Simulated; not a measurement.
GePd, first-principles data

GePd:
```xyz
8
Lattice="5.7279 0.0000 0.0000 0.0000 3.5924 0.0000 0.0000 0.0000 6.2742" Properties=species:S:1:pos:R:3 pbc="T T T"
Ge     4.6694     2.6943     3.6340
Ge     1.0585     0.8981     2.6402
Ge     3.9225     0.8981     0.4969
Ge     1.8054     2.6943     5.7773
Pd     5.7087     2.6943     1.1981
Pd     0.0192     0.8981     5.0761
Pd     2.8832     0.8981     4.3351
Pd     2.8447     2.6943     1.9390
```

Space group Pnma (No. 62); conventional cell a = 5.728 Å, b = 3.592 Å, c = 6.274 Å, α = β = γ = 90.00°.

Method: the unnamed program at the r²SCAN level (PAW). Geometry: relaxed at this level of theory. Other levels are named where they apply.

**Cell and energy**

- Volume per atom: 16.14 Å³
- Density: 9.21 g/cm³
- Formation energy from the elements (no fitted shifts): -0.42 eV/atom

**Electronic structure**

- Electronic character = metallic (no gap)
- Density of states at the Fermi level = 0.25 states/eV per atom (mean over ±0.08 eV)

Measured values beside these (the calculation is for a static lattice, so differences also hold thermal and zero-point effects unless the basis says static lattice):

| quantity | measured | r²SCAN | basis and source |
|---|---|---|---|
| ΔH_f (eV/atom) | -0.48 | -0.42 | room temperature; 298 K; as given in Amanda Wang, Ryan Kingsbury, Matthew McDermott et al., Scientific Reports (2021), doi:10.1038/s41598-021-94550-5 |

The workflow started from a Materials Project entry (that database holds measured and hypothetical structures alike); the Crystallography Open Database files this formula in space group No. 62, but the cells were not matched. Its standing as an ambient phase is unchecked. The r²SCAN relaxation kept the symmetry of its start; its stability against distortions is not shown here. The run is not spin-polarised. The references are the lowest solids computed at this level, not always the standard phases. Spin–orbit coupling is left out wherever it is not named.

Potentials: the later of the program's two PAW sets.
